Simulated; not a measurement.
Chalcopyrite AgAlS₂, treated with PBE0 (PAW).

Settings: plane-wave cutoff 460 eV, 6×6×6 k mesh, Fermi–Dirac smearing 0.01 eV, no spin polarisation, scalar-relativistic PAW data made under PBE.

Cell (relaxed at this level):

Space group I-42d (No. 122); a = 5.738 Å, b = 5.738 Å, c = 10.384 Å, α = 90.00°, β = 90.00°, γ = 90.00°

```json
[
 {"atom": "Al", "site": "4b", "symmetry": "-4..", "x": "0.0000", "y": "0.0000", "z": "0.5000"},
 {"atom": "Ag", "site": "4a", "symmetry": "-4..", "x": "0.0000", "y": "0.0000", "z": "0.0000"},
 {"atom": "S", "site": "8d", "symmetry": ".2.", "x": "0.2966", "y": "0.2500", "z": "0.1250"}
]
```
(The calculation used a cell of 8 atoms; values per cell refer to that cell.)

Question: Give the computed band gap and smallest direct gap on the k points sampled.

Answer: 
- band gap: 3.83 eV
- smallest direct gap on the k points sampled: 3.85 eV

Measured, for comparison: band gap 3.6 eV (temperature not stated, not corrected to a static lattice, direct or pseudo-direct at Γ; as tabulated in Ghosh et al. (2024), arXiv:2401.16805).

Spin–orbit coupling is not included.

Static lattice: no zero-point or thermal effects.

The program is a code for electronic structure.
